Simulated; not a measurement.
**Property card for MgSe**

MgSe:
```
MgSe
1.0
    0.00000     2.75420     2.75420
    2.75420     0.00000     2.75420
    2.75420     2.75420     0.00000
Se Mg
1 1
Direct
  0.00000   0.00000   0.00000
  0.50000   0.50000   0.50000
```

Space group Fm-3m (No. 225), rock salt; conventional cell a = b = c = 5.508 Å, α = β = γ = 90.00°.

Method: the unnamed program at the PBE level (PAW). Geometry: relaxed at this level of theory. Other levels are named where they apply.

**Cell and energy**

- Volume per atom = 20.89 Å³
- Density = 4.10 g/cm³
- Formation energy from the elements (no fitted shifts) = -1.24 eV/atom

**Electronic structure**

- Band gap = 1.77 eV (indirect)
- Valence-band maximum = at Γ
- Conduction-band minimum = at X (3 equivalent valleys)
- Smallest direct gap on the standard path = 2.40 eV
- Electron effective mass = 0.24, 0.24, 0.48 mₑ (principal values)
- Electron effective mass with spin–orbit coupling = 0.24, 0.24, 0.48 mₑ (principal values)
- Hole effective mass, band 1 of 3 at the edge = 0.82 along [100], 19 along [110], 2.3 along [111] (mₑ)
- Hole effective mass, band 2 of 3 at the edge = 0.82 along [100], 0.82 along [110], 2.3 along [111] (mₑ)
- Hole effective mass, band 3 of 3 at the edge = 0.16 along [100], 0.13 along [110], 0.13 along [111] (mₑ)
- Hole effective mass with spin–orbit coupling, band 1 of 2 at the edge = 0.79 along [100], 1.6 along [110], 2.2 along [111] (mₑ)
- Hole effective mass with spin–orbit coupling, band 2 of 2 at the edge = 0.20 along [100], 0.18 along [110], 0.18 along [111] (mₑ)
- HSE06 gap on the PBE cell = 2.62 eV
- Gap with spin–orbit coupling = 1.63 eV

**Mechanics**

* **Bulk modulus (Birch–Murnaghan fit)**: 60.6 GPa
* **Pressure derivative B′**: 4.1

**Charges**

* **Bader charges**: Se -1.64, Mg +1.64 e

Measured values beside these (the calculation is for a static lattice, so differences also hold thermal and zero-point effects unless the basis says static lattice):

| quantity | measured | PBE | basis and source |
|---|---|---|---|
| a (Å) | 5.460 | 5.508 | room temperature; as given in M J Lucero, T M Henderson, G E Scuseria, Journal of Physics Condensed Matter (2012), arXiv:1111.4515 |
| ΔH_f (eV/atom) | -1.52 | -1.24 | room temperature; 298 K; as given in Yubo Zhang, Daniil A. Kitchaev, Julia Yang et al., npj Computational Materials (2018), doi:10.1038/s41524-018-0065-z |

The cell was relaxed with PBE under the symmetry of its start. The references are the lowest solids computed at this level, not always the standard phases. Scalar-relativistic: spin–orbit coupling is off unless named, which matters more the heavier the elements.

Potentials: the later of the program's two PAW sets.
